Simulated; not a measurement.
According to PBE in a plane-wave PAW code, BaS in the rock salt structure (Fm-3m) relaxes to a = 6.429 Å. Ba has 6 nearest neighbours from 3.21 Å (octahedral); S has 6 nearest neighbours from 3.21 Å (octahedral). Its formation energy from the elements is -2.13 eV/atom, with no fitted shifts.

The Kohn–Sham gap is 2.23 eV (indirect). The valence maximum lies at Γ and the conduction minimum at X (3 equivalent valleys).

Measured, for comparison: gap (eV) 3.88 [optical gap; below room temperature; 113 K; as given in M J Lucero, T M Henderson, G E Scuseria, Journal of Physics Condensed Matter (2012), arXiv:1111.4515] against 2.23 (no spin–orbit coupling); a (Å) 6.389 [room temperature; as given in M J Lucero, T M Henderson, G E Scuseria, Journal of Physics Condensed Matter (2012), arXiv:1111.4515] against 6.429; ΔH_f (eV/atom) -2.38 [room temperature; 298 K; as given in Yubo Zhang, Daniil A. Kitchaev, Julia Yang et al., npj Computational Materials (2018), doi:10.1038/s41524-018-0065-z] against -2.13. The calculation is for a static lattice.

The cell was relaxed with PBE under the symmetry of its start. The references are the lowest solids computed at this level, not always the standard phases. Scalar-relativistic: spin–orbit coupling is off unless named, which matters more the heavier the elements.

Potentials: the later of the program's two PAW sets.
